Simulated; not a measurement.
# NS+ (singlet): inputs that go wrong at distance N1–S2 = 3.918 Å

4 inputs are run for NS+ (singlet) as typed; the log has to tell whether the result can be used and what must change.

Method: the settings change from run to run; program: unnamed code, Gaussian basis.

37 further runs of the same task are left out: 8 for a known fault of the program, 28 that didn't finish, 1 set aside as unsound or not needed. Runs told in other sessions of the task aren't counted.

## (1) What is computed

The geometry derives from a PBE0/def2-TZVP stationary point (not a proven minimum). One bond is set to the value named and the two fragments are kept rigid.

2 atoms, charge 1, spin multiplicity 1.

Atoms are counted from 1 here; the program's logs count them from 0.

No contacts short enough for the rule that draws bonds.

Coordinates:

```xyz
2

N     0.0000    0.0000    0.0000
S     0.0000    0.0000    3.9180
```

## (2) Attempt 1

Contents of in.yaml:

```yaml
crystal:
  periodic: [false, false, false]
  atoms:
    - {symbol: N, position_ang: [0.000000, 0.000000, 0.000000]}
    - {symbol: S, position_ang: [0.000000, 0.000000, 3.918000]}
basis:
  gaussian: {orbitals: 6-31G}
total_charge: 1
magnetization: {spin_polarized: false}
hamiltonian: {xc: {name: PBE}}
correlation: {method: ccsd, electrons: valence}
scf: {omitted_lower_state_checks: [cluster_reference]}
```

On the command line:

```
$ dft run in.yaml --threads 1 --pin off --events-out ev --progress --plain --max-ram 2393MiB
```

Standard output:

```text
Functional definition: PBE
  name "PBE"
  cite "Perdew, Burke & Ernzerhof, Phys. Rev. Lett. 77, 3865 (1996) doi:10.1103/PhysRevLett.77.3865"
  parent pbe
  parameter kappa = 0.804
  parameter beta = 0.06672455060314922
  exchange = pbe_x(kappa = kappa, mu = beta*pi^2/3)
  correlation = pbe_c(beta = beta)
these checks for a lower state are left out or cut short: cluster_reference
272 factors; integrals over basis functions are off by at most 3.4e-4 eV
mean field evaluation 1: about -12156.8211 eV, gradient 1.4e2 eV
mean field evaluation 2: about -12156.8037 eV, gradient 1.4e2 eV
mean field evaluation 4: about -11854.7364 eV, gradient 1.8e2 eV
mean field evaluation 8: about -12277.4211 eV, gradient 8.7e1 eV
mean field evaluation 16: about -12296.7376 eV, gradient 7.8e-4 eV
mean field evaluation 32: about -12296.6453 eV, gradient 5.4e-1 eV
mean field evaluation 64: about -12295.5373 eV, gradient 3.7e0 eV
mean field evaluation 96: about -12296.6894 eV, gradient 3.0e-1 eV
mean field evaluation 128: about -12296.7251 eV, gradient 2.9e-1 eV
mean field evaluation 160: about -12296.5611 eV, gradient 2.0e0 eV
mean field evaluation 192: about -12296.7367 eV, gradient 3.4e-1 eV
mean field -12296.73756678 eV, -451.8967705511 hartree, gradient 8.4e-6 eV, S^2 0.000000; 13 other end points of the search recorded, 0 dependent functions left out; unrestricted orbitals would lower it
6 core orbitals not correlated: weight in the atoms' cores, before any rotation towards them, 1.000 or more for the frozen orbitals, at most 0.000 for the correlated occupied ones
reference -12266.70105313 eV, -450.7929490340 hartree; 5, 5 occupied and 11, 11 virtual orbitals, 272 factors
second order -59.21760591 eV of doubles, -1.38359028 eV of singles
cycle   1  -11.08807465 eV  change     4.2e0 eV  update   3.0e-1
cycle   2  -13.00293158 eV  change    -1.9e0 eV  update   1.2e-1
cycle   3  -12.59482513 eV  change    4.1e-1 eV  update   8.8e-2
cycle   4  -13.14434143 eV  change   -5.5e-1 eV  update   8.2e-2
cycle   5  -13.30591872 eV  change   -1.6e-1 eV  update   8.4e-2
cycle   6  -13.67351353 eV  change   -3.7e-1 eV  update   9.0e-2
cycle   7  -14.00927350 eV  change   -3.4e-1 eV  update   9.5e-2
cycle   8  -14.42831617 eV  change   -4.2e-1 eV  update   1.0e-1
cycle   9  -14.89457822 eV  change   -4.7e-1 eV  update   1.1e-1
cycle  10  -15.43609113 eV  change   -5.4e-1 eV  update   1.2e-1
cycle  11  -16.05276797 eV  change   -6.2e-1 eV  update   1.3e-1
cycle  12  -16.75346567 eV  change   -7.0e-1 eV  update   1.4e-1
cycle  13  -17.53767742 eV  change   -7.8e-1 eV  update   1.4e-1
cycle  14  -18.39904931 eV  change   -8.6e-1 eV  update   1.5e-1
cycle  15  -19.08362969 eV  change   -6.8e-1 eV  update   1.1e-1
cycle  16  -19.79454387 eV  change   -7.1e-1 eV  update   1.1e-1
cycle  17  -20.50562994 eV  change   -7.1e-1 eV  update   1.1e-1
cycle  18  -21.19721618 eV  change   -6.9e-1 eV  update   1.1e-1
cycle  19  -21.84683461 eV  change   -6.5e-1 eV  update   1.0e-1
cycle  20  -22.43307693 eV  change   -5.9e-1 eV  update   9.8e-2
cycle  21  -22.93843979 eV  change   -5.1e-1 eV  update   9.3e-2
cycle  22  -23.35147545 eV  change   -4.1e-1 eV  update   8.9e-2
cycle  23  -23.66716998 eV  change   -3.2e-1 eV  update   8.7e-2
cycle  24  -23.88482977 eV  change   -2.2e-1 eV  update   8.8e-2
cycle  25  -24.00301913 eV  change   -1.2e-1 eV  update   9.3e-2
cycle  26  -24.01051561 eV  change   -7.5e-3 eV  update   1.0e-1
cycle  27  -23.86897808 eV  change    1.4e-1 eV  update   1.2e-1
cycle  28  -23.47124535 eV  change    4.0e-1 eV  update   1.6e-1
cycle  29  -22.51255354 eV  change    9.6e-1 eV  update   2.2e-1
cycle  30  -20.80760941 eV  change     1.7e0 eV  update   2.7e-1
cycle  31  -16.44463653 eV  change     4.4e0 eV  update   4.6e-1
cycle  32  -6.43413511 eV  change     1.0e1 eV  update   7.1e-1
cycle  33  0.00000000 eV  change     6.4e0 eV  update    1.7e0  0.00 s: diverged, restarted
cycle  34  -5.25046371 eV  change    -5.3e0 eV  update   2.0e-1
cycle  35  -8.04503232 eV  change    -2.8e0 eV  update   1.1e-1
cycle  36  -9.67183183 eV  change    -1.6e0 eV  update   7.3e-2
cycle  37  -10.66334188 eV  change   -9.9e-1 eV  update   5.3e-2
cycle  38  -11.29190631 eV  change   -6.3e-1 eV  update   4.1e-2
cycle  39  -11.70708714 eV  change   -4.2e-1 eV  update   3.4e-2
cycle  40  -11.99389461 eV  change   -2.9e-1 eV  update   3.0e-2
cycle  41  -12.20191752 eV  change   -2.1e-1 eV  update   2.7e-2
cycle  42  -12.36082151 eV  change   -1.6e-1 eV  update   2.6e-2
cycle  43  -13.20532387 eV  change   -8.4e-1 eV  update   2.5e-2
cycle  44  -12.75631956 eV  change    4.5e-1 eV  update   2.5e-2
cycle  45  -12.70608040 eV  change    5.0e-2 eV  update   2.3e-2
cycle  46  -11.33343984 eV  change     1.4e0 eV  update   2.3e-2
cycle  47  -11.58913033 eV  change   -2.6e-1 eV  update   2.3e-2
cycle  48  -12.07157835 eV  change   -4.8e-1 eV  update   3.1e-2
cycle  49  -12.37053942 eV  change   -3.0e-1 eV  update   2.7e-2
cycle  50  -12.57392126 eV  change   -2.0e-1 eV  update   2.6e-2
cycle  51  -12.72565364 eV  change   -1.5e-1 eV  update   2.5e-2
cycle  52  -12.84889241 eV  change   -1.2e-1 eV  update   2.5e-2
cycle  53  -12.95641963 eV  change   -1.1e-1 eV  update   2.5e-2
cycle  54  -13.05560244 eV  change   -9.9e-2 eV  update   2.6e-2
cycle  55  -13.15086465 eV  change   -9.5e-2 eV  update   2.6e-2
cycle  56  -13.24496903 eV  change   -9.4e-2 eV  update   2.6e-2
cycle  57  -13.33970914 eV  change   -9.5e-2 eV  update   2.7e-2
cycle  58  -13.43629711 eV  change   -9.7e-2 eV  update   2.7e-2
cycle  59  -13.53558858 eV  change   -9.9e-2 eV  update   2.8e-2
cycle  60  -13.63821724 eV  change   -1.0e-1 eV  update   2.8e-2
cycle  61  -13.74467715 eV  change   -1.1e-1 eV  update   2.9e-2
cycle  62  -13.85537411 eV  change   -1.1e-1 eV  update   3.0e-2
cycle  63  -13.97065803 eV  change   -1.2e-1 eV  update   3.0e-2
cycle  64  -14.05657417 eV  change   -8.6e-2 eV  update   2.2e-2
cycle  65  -9.69275618 eV  change     4.4e0 eV  update   2.3e-2
cycle  66  -10.27344018 eV  change   -5.8e-1 eV  update   2.9e-2
cycle  67  -8.05014745 eV  change     2.2e0 eV  update   2.4e-2
cycle  68  -9.33150851 eV  change    -1.3e0 eV  update   6.5e-2
cycle  69  -10.26836333 eV  change   -9.4e-1 eV  update   5.5e-2
cycle  70  -10.95395749 eV  change   -6.9e-1 eV  update   4.9e-2
cycle  71  -11.45232107 eV  change   -5.0e-1 eV  update   4.5e-2
cycle  72  -11.80979610 eV  change   -3.6e-1 eV  update   4.3e-2
cycle  73  -12.06101552 eV  change   -2.5e-1 eV  update   4.1e-2
cycle  74  -12.23233707 eV  change   -1.7e-1 eV  update   3.9e-2
cycle  75  -12.34399897 eV  change   -1.1e-1 eV  update   3.7e-2
cycle  76  -12.41158080 eV  change   -6.8e-2 eV  update   3.6e-2
cycle  77  -12.44705608 eV  change   -3.5e-2 eV  update   3.5e-2
cycle  78  -12.45958486 eV  change   -1.3e-2 eV  update   3.3e-2
cycle  79  -12.45612804 eV  change    3.5e-3 eV  update   3.2e-2
cycle  80  -12.44193074 eV  change    1.4e-2 eV  update   3.0e-2
cycle  81  -12.42090537 eV  change    2.1e-2 eV  update   2.9e-2
cycle  82  -12.39593536 eV  change    2.5e-2 eV  update   2.8e-2
cycle  83  -12.36911525 eV  change    2.7e-2 eV  update   2.7e-2
cycle  84  -12.34193941 eV  change    2.7e-2 eV  update   2.6e-2
cycle  85  -11.87610706 eV  change    4.7e-1 eV  update   2.5e-2
cycle  86  -11.90859525 eV  change   -3.2e-2 eV  update   1.6e-2
cycle  87  -12.27032178 eV  change   -3.6e-1 eV  update   1.7e-2
cycle  88  -12.72904191 eV  change   -4.6e-1 eV  update   1.4e-2
cycle  89  -11.92321290 eV  change    8.1e-1 eV  update   1.9e-2
cycle  90  -11.60782831 eV  change    3.2e-1 eV  update   1.5e-2
cycle  91  -11.64224773 eV  change   -3.4e-2 eV  update   1.8e-2
cycle  92  -11.48164236 eV  change    1.6e-1 eV  update   1.6e-2
cycle  93  -11.63278387 eV  change   -1.5e-1 eV  update   1.8e-2
cycle  94  -12.74235151 eV  change    -1.1e0 eV  update   1.7e-2
cycle  95  -13.11342393 eV  change   -3.7e-1 eV  update   2.6e-2
cycle  96  -14.59066753 eV  change    -1.5e0 eV  update   2.4e-2
cycle  97  -15.44662171 eV  change   -8.6e-1 eV  update   2.1e-2
cycle  98  -12.48842923 eV  change     3.0e0 eV  update   2.3e-2
cycle  99  -13.09666701 eV  change   -6.1e-1 eV  update   2.1e-2
cycle 100  -12.72108305 eV  change    3.8e-1 eV  update   2.2e-2
cycle 101  -11.58470296 eV  change     1.1e0 eV  update   1.5e-2
cycle 102  -12.20026937 eV  change   -6.2e-1 eV  update   1.8e-2
cycle 103  -13.13553841 eV  change   -9.4e-1 eV  update   1.5e-2
cycle 104  -13.34816898 eV  change   -2.1e-1 eV  update   1.6e-2
cycle 105  -14.46653986 eV  change    -1.1e0 eV  update   6.8e-2
cycle 106  -15.30380859 eV  change   -8.4e-1 eV  update   5.9e-2
cycle 107  -15.95538112 eV  change   -6.5e-1 eV  update   5.3e-2
cycle 108  -16.48033321 eV  change   -5.2e-1 eV  update   4.8e-2
cycle 109  -16.91693357 eV  change   -4.4e-1 eV  update   4.5e-2
cycle 110  -17.29077625 eV  change   -3.7e-1 eV  update   4.3e-2
cycle 111  -17.61940641 eV  change   -3.3e-1 eV  update   4.1e-2
cycle 112  -17.91509438 eV  change   -3.0e-1 eV  update   3.9e-2
cycle 113  -18.18656105 eV  change   -2.7e-1 eV  update   3.8e-2
cycle 114  -18.44008167 eV  change   -2.5e-1 eV  update   3.7e-2
cycle 115  -18.68020940 eV  change   -2.4e-1 eV  update   3.6e-2
cycle 116  -18.91026033 eV  change   -2.3e-1 eV  update   3.5e-2
cycle 117  -19.13264585 eV  change   -2.2e-1 eV  update   3.5e-2
cycle 118  -19.34910522 eV  change   -2.2e-1 eV  update   3.4e-2
cycle 119  -19.56087152 eV  change   -2.1e-1 eV  update   3.4e-2
cycle 120  -19.76879239 eV  change   -2.1e-1 eV  update   3.3e-2
cycle 121  -19.97341959 eV  change   -2.0e-1 eV  update   3.3e-2
cycle 122  -20.17507628 eV  change   -2.0e-1 eV  update   3.3e-2
cycle 123  -20.37390878 eV  change   -2.0e-1 eV  update   3.2e-2
cycle 124  -20.56992677 eV  change   -2.0e-1 eV  update   3.2e-2
cycle 125  -20.76303520 eV  change   -1.9e-1 eV  update   3.1e-2
cycle 126  -20.95305982 eV  change   -1.9e-1 eV  update   3.1e-2
cycle 127  -21.13976808 eV  change   -1.9e-1 eV  update   3.0e-2
cycle 128  -21.32288641 eV  change   -1.8e-1 eV  update   3.0e-2
cycle 129  -21.50211457 eV  change   -1.8e-1 eV  update   2.9e-2
cycle 130  -21.67713784 eV  change   -1.8e-1 eV  update   2.9e-2
cycle 131  -21.84763718 eV  change   -1.7e-1 eV  update   2.9e-2
cycle 132  -22.01329788 eV  change   -1.7e-1 eV  update   2.8e-2
cycle 133  -22.17381671 eV  change   -1.6e-1 eV  update   2.8e-2
cycle 134  -22.32890777 eV  change   -1.6e-1 eV  update   2.7e-2
cycle 135  -22.47830713 eV  change   -1.5e-1 eV  update   2.7e-2
cycle 136  -22.62177628 eV  change   -1.4e-1 eV  update   2.6e-2
cycle 137  -22.75910440 eV  change   -1.4e-1 eV  update   2.6e-2
cycle 138  -22.89010950 eV  change   -1.3e-1 eV  update   2.6e-2
cycle 139  -23.01463851 eV  change   -1.2e-1 eV  update   2.6e-2
cycle 140  -23.13256625 eV  change   -1.2e-1 eV  update   2.5e-2
cycle 141  -23.24379320 eV  change   -1.1e-1 eV  update   2.5e-2
cycle 142  -24.37389111 eV  change    -1.1e0 eV  update   2.5e-2
cycle 143  -24.39771122 eV  change   -2.4e-2 eV  update   3.1e-2
cycle 144  -24.39652175 eV  change    1.2e-3 eV  update   3.3e-2
cycle 145  -24.37372947 eV  change    2.3e-2 eV  update   3.4e-2
cycle 146  -24.33090578 eV  change    4.3e-2 eV  update   3.6e-2
cycle 147  -24.26808989 eV  change    6.3e-2 eV  update   3.8e-2
cycle 148  -24.18382310 eV  change    8.4e-2 eV  update   4.1e-2
cycle 149  -24.07495523 eV  change    1.1e-1 eV  update   4.5e-2
cycle 150  -23.93619700 eV  change    1.4e-1 eV  update   5.0e-2
cycle 151  -23.75931712 eV  change    1.8e-1 eV  update   5.5e-2
cycle 152  -23.53176995 eV  change    2.3e-1 eV  update   6.3e-2
cycle 153  -23.23433255 eV  change    3.0e-1 eV  update   7.2e-2
cycle 154  -22.96336839 eV  change    2.7e-1 eV  update   6.1e-2
cycle 155  -22.62102489 eV  change    3.4e-1 eV  update   6.9e-2
cycle 156  -22.18161962 eV  change    4.4e-1 eV  update   7.9e-2
cycle 157  -21.60610252 eV  change    5.8e-1 eV  update   9.3e-2
cycle 158  -20.83306843 eV  change    7.7e-1 eV  update   1.1e-1
cycle 159  -19.76163530 eV  change     1.1e0 eV  update   1.3e-1
cycle 160  -18.70055835 eV  change     1.1e0 eV  update   1.2e-1
cycle 161  -17.26642560 eV  change     1.4e0 eV  update   1.5e-1
cycle 162  -15.26119568 eV  change     2.0e0 eV  update   1.8e-1
cycle 163  -12.33234697 eV  change     2.9e0 eV  update   2.3e-1
cycle 164  -7.80117095 eV  change     4.5e0 eV  update   3.1e-1
cycle 165  -2.61662726 eV  change     5.2e0 eV  update   3.2e-1
cycle 166  5.52352704 eV  change     8.1e0 eV  update   4.3e-1
cycle 167  19.46564469 eV  change     1.4e1 eV  update   6.3e-1
cycle 168  37.86253132 eV  change     1.8e1 eV  update   7.2e-1
cycle 169  72.16825308 eV  change     3.4e1 eV  update    1.1e0
cycle 170  0.00000000 eV  change    -7.2e1 eV  update    2.0e0  0.00 s: diverged, restarted
cycle 171  -0.76802563 eV  change   -7.7e-1 eV  update   2.9e-2
cycle 172  -1.47859743 eV  change   -7.1e-1 eV  update   2.7e-2
cycle 173  -2.13729646 eV  change   -6.6e-1 eV  update   2.5e-2
cycle 174  -2.74896717 eV  change   -6.1e-1 eV  update   2.3e-2
cycle 175  -3.31784639 eV  change   -5.7e-1 eV  update   2.2e-2
cycle 176  -3.84766462 eV  change   -5.3e-1 eV  update   2.0e-2
cycle 177  -4.34172652 eV  change   -4.9e-1 eV  update   1.9e-2
cycle 178  -4.80297538 eV  change   -4.6e-1 eV  update   1.8e-2
cycle 179  -5.23404543 eV  change   -4.3e-1 eV  update   1.7e-2
cycle 180  -5.63730460 eV  change   -4.0e-1 eV  update   1.6e-2
cycle 181  -6.01488975 eV  change   -3.8e-1 eV  update   1.5e-2
cycle 182  -6.36873597 eV  change   -3.5e-1 eV  update   1.4e-2
cycle 183  -6.70060112 eV  change   -3.3e-1 eV  update   1.3e-2
cycle 184  -11.31481136 eV  change    -4.6e0 eV  update   1.2e-2
cycle 185  -12.10775411 eV  change   -7.9e-1 eV  update   6.3e-3
cycle 186  -12.69349934 eV  change   -5.9e-1 eV  update   3.9e-3
cycle 187  -12.81327827 eV  change   -1.2e-1 eV  update   3.8e-3
cycle 188  -13.25524861 eV  change   -4.4e-1 eV  update   3.3e-3
cycle 189  -13.78170145 eV  change   -5.3e-1 eV  update   3.3e-3
cycle 190  -13.75098903 eV  change    3.1e-2 eV  update   3.7e-3
cycle 191  -12.39795250 eV  change     1.4e0 eV  update   3.6e-3
cycle 192  -13.20648270 eV  change   -8.1e-1 eV  update   3.5e-3
cycle 193  -13.12531832 eV  change    8.1e-2 eV  update   4.3e-3
cycle 194  -13.05712703 eV  change    6.8e-2 eV  update   3.5e-3
cycle 195  -12.94732804 eV  change    1.1e-1 eV  update   3.5e-3
cycle 196  -11.98024061 eV  change    9.7e-1 eV  update   3.3e-3
cycle 197  -11.49919105 eV  change    4.8e-1 eV  update   2.8e-3
cycle 198  -12.07359562 eV  change   -5.7e-1 eV  update   2.9e-3
cycle 199  -12.84838520 eV  change   -7.7e-1 eV  update   4.1e-3
cycle 200  -11.64698349 eV  change     1.2e0 eV  update   3.4e-3
cycle 201  -12.09641541 eV  change   -4.5e-1 eV  update   2.9e-3
cycle 202  -12.05664631 eV  change    4.0e-2 eV  update   3.1e-3
cycle 203  -11.24147934 eV  change    8.2e-1 eV  update   4.0e-3
cycle 204  -11.77730944 eV  change   -5.4e-1 eV  update   3.1e-3
cycle 205  -11.34808499 eV  change    4.3e-1 eV  update   3.3e-3
cycle 206  -12.11993794 eV  change   -7.7e-1 eV  update   3.1e-3
cycle 207  -11.87117236 eV  change    2.5e-1 eV  update   3.2e-3
cycle 208  -12.27936067 eV  change   -4.1e-1 eV  update   2.9e-3
cycle 209  -10.89041332 eV  change     1.4e0 eV  update   3.4e-3
cycle 210  -12.17474318 eV  change    -1.3e0 eV  update   3.6e-3
cycle 211  -11.76768719 eV  change    4.1e-1 eV  update   3.2e-3
cycle 212  -12.40032802 eV  change   -6.3e-1 eV  update   2.9e-3
cycle 213  -12.51713012 eV  change   -1.2e-1 eV  update   2.9e-3
cycle 214  -13.13994488 eV  change   -6.2e-1 eV  update   3.0e-3
cycle 215  -13.11419116 eV  change    2.6e-2 eV  update   4.6e-3
cycle 216  -12.50550897 eV  change    6.1e-1 eV  update   3.5e-3
cycle 217  -12.18019638 eV  change    3.3e-1 eV  update   8.3e-3
cycle 218  -11.97332888 eV  change    2.1e-1 eV  update   3.3e-3
cycle 219  -13.02075376 eV  change    -1.0e0 eV  update   2.9e-3
cycle 220  -11.65906834 eV  change     1.4e0 eV  update   5.0e-3
cycle 221  -12.60934579 eV  change   -9.5e-1 eV  update   2.9e-3
cycle 222  -12.45399269 eV  change    1.6e-1 eV  update   9.9e-3
cycle 223  -11.79831062 eV  change    6.6e-1 eV  update   7.1e-3
cycle 224  -12.52938754 eV  change   -7.3e-1 eV  update   2.9e-3
cycle 225  -12.56029684 eV  change   -3.1e-2 eV  update   7.6e-3
cycle 226  -13.22519992 eV  change   -6.6e-1 eV  update   9.1e-3
cycle 227  -12.24795403 eV  change    9.8e-1 eV  update   9.5e-3
cycle 228  -12.63311408 eV  change   -3.9e-1 eV  update   4.1e-3
cycle 229  -13.02664146 eV  change   -3.9e-1 eV  update   4.7e-3
cycle 230  -12.57975785 eV  change    4.5e-1 eV  update   9.9e-3
cycle 231  -12.08557639 eV  change    4.9e-1 eV  update   3.6e-3
cycle 232  -12.67548936 eV  change   -5.9e-1 eV  update   2.9e-3
cycle 233  -12.39134323 eV  change    2.8e-1 eV  update   5.1e-3
cycle 234  -12.49533468 eV  change   -1.0e-1 eV  update   3.4e-3
cycle 235  -12.88400124 eV  change   -3.9e-1 eV  update   5.1e-3
cycle 236  -11.88297217 eV  change     1.0e0 eV  update   4.1e-3
cycle 237  -11.88752129 eV  change   -4.5e-3 eV  update   4.8e-3
cycle 238  -11.85869663 eV  change    2.9e-2 eV  update   2.9e-3
cycle 239  -11.74801782 eV  change    1.1e-1 eV  update   3.8e-3
cycle 240  -12.72153235 eV  change   -9.7e-1 eV  update   2.8e-3
cycle 241  -12.68071700 eV  change    4.1e-2 eV  update   8.7e-3
cycle 242  -12.39882771 eV  change    2.8e-1 eV  update   8.5e-3
cycle 243  -11.99808008 eV  change    4.0e-1 eV  update   7.9e-3
cycle 244  -11.92770078 eV  change    7.0e-2 eV  update   6.5e-3
cycle 245  -11.01448992 eV  change    9.1e-1 eV  update   6.3e-3
cycle 246  -11.35862954 eV  change   -3.4e-1 eV  update   4.0e-3
cycle 247  -10.85809839 eV  change    5.0e-1 eV  update   5.3e-3
cycle 248  -10.61089921 eV  change    2.5e-1 eV  update   3.6e-3
cycle 249  -10.31970023 eV  change    2.9e-1 eV  update   3.7e-3
cycle 250  -10.94587219 eV  change   -6.3e-1 eV  update   4.7e-3
cycle 251  -11.04290595 eV  change   -9.7e-2 eV  update   3.4e-3
cycle 252  -10.74855710 eV  change    2.9e-1 eV  update   3.6e-3
cycle 253  -11.34483891 eV  change   -6.0e-1 eV  update   3.5e-3
cycle 254  -11.45410696 eV  change   -1.1e-1 eV  update   3.4e-3
cycle 255  -11.64042835 eV  change   -1.9e-1 eV  update   4.5e-3
cycle 256  -11.20239694 eV  change    4.4e-1 eV  update   2.9e-3
cycle 257  -11.63129198 eV  change   -4.3e-1 eV  update   3.2e-3
cycle 258  -11.63757846 eV  change   -6.3e-3 eV  update   4.6e-3
cycle 259  -10.95413551 eV  change    6.8e-1 eV  update   5.5e-3
cycle 260  -11.61090324 eV  change   -6.6e-1 eV  update   3.5e-3
cycle 261  -11.59159170 eV  change    1.9e-2 eV  update   4.4e-3
cycle 262  -11.47748555 eV  change    1.1e-1 eV  update   3.5e-3
cycle 263  -11.24997569 eV  change    2.3e-1 eV  update   4.7e-3
cycle 264  -11.50467376 eV  change   -2.5e-1 eV  update   3.0e-3
cycle 265  -10.82210148 eV  change    6.8e-1 eV  update   4.6e-3
cycle 266  -11.33880991 eV  change   -5.2e-1 eV  update   3.5e-3
cycle 267  -11.33169916 eV  change    7.1e-3 eV  update   4.8e-3
cycle 268  -11.35023172 eV  change   -1.9e-2 eV  update   4.1e-3
cycle 269  -12.26860111 eV  change   -9.2e-1 eV  update   3.2e-3
cycle 270  -11.65838853 eV  change    6.1e-1 eV  update   7.0e-3
cycle 271  -10.64819927 eV  change     1.0e0 eV  update   5.1e-3
cycle 272  -11.40551164 eV  change   -7.6e-1 eV  update   3.6e-3
cycle 273  -10.77225524 eV  change    6.3e-1 eV  update   5.2e-3
cycle 274  -10.67815116 eV  change    9.4e-2 eV  update   3.8e-3
cycle 275  -10.89678819 eV  change   -2.2e-1 eV  update   3.9e-3
cycle 276  -10.80305260 eV  change    9.4e-2 eV  update   3.9e-3
cycle 277  -10.34024532 eV  change    4.6e-1 eV  update   4.2e-3
cycle 278  -10.50177703 eV  change   -1.6e-1 eV  update   4.5e-3
cycle 279  -11.13654355 eV  change   -6.3e-1 eV  update   5.4e-3
cycle 280  -11.97577446 eV  change   -8.4e-1 eV  update   3.2e-3
cycle 281  -10.89780803 eV  change     1.1e0 eV  update   6.7e-3
cycle 282  -10.76884427 eV  change    1.3e-1 eV  update   4.2e-3
cycle 283  -10.99741677 eV  change   -2.3e-1 eV  update   4.5e-3
cycle 284  -11.14788381 eV  change   -1.5e-1 eV  update   3.9e-3
cycle 285  -10.74166376 eV  change    4.1e-1 eV  update   4.0e-3
cycle 286  -10.97440973 eV  change   -2.3e-1 eV  update   3.6e-3
cycle 287  -11.02903611 eV  change   -5.5e-2 eV  update   3.4e-3
cycle 288  -10.82253537 eV  change    2.1e-1 eV  update   3.6e-3
cycle 289  -10.49383300 eV  change    3.3e-1 eV  update   4.3e-3
cycle 290  -11.22578147 eV  change   -7.3e-1 eV  update   4.1e-3
cycle 291  -11.80695108 eV  change   -5.8e-1 eV  update   4.2e-3
cycle 292  -11.64543306 eV  change    1.6e-1 eV  update   6.2e-3
cycle 293  -11.69725623 eV  change   -5.2e-2 eV  update   5.5e-3
cycle 294  -11.71566757 eV  change   -1.8e-2 eV  update   5.6e-3
cycle 295  -12.04570340 eV  change   -3.3e-1 eV  update   5.8e-3
cycle 296  -11.25463206 eV  change    7.9e-1 eV  update   6.9e-3
cycle 297  -10.67415418 eV  change    5.8e-1 eV  update   4.2e-3
cycle 298  -10.71931212 eV  change   -4.5e-2 eV  update   4.0e-3
cycle 299  -11.08597360 eV  change   -3.7e-1 eV  update   4.2e-3
Error: not converged in 300 cycles: update norm 4.046e-3, energy change 3.706e-2 eV, smallest ratio of the change in the update to the step in singles and doubles: 2.3e-3
```

Run time: 2.9 s. Hardware: 1 thread of Arm Neoverse V1, shared host.

**Diagnosis.** The run did not converge. It says: «not converged in 300 cycles: update norm 4.046e-3, energy change 3.706e-2 eV, smallest ratio of the change in the update to the step in singles and doubles: 2.3e-3». 

[end of part 1 of 3]
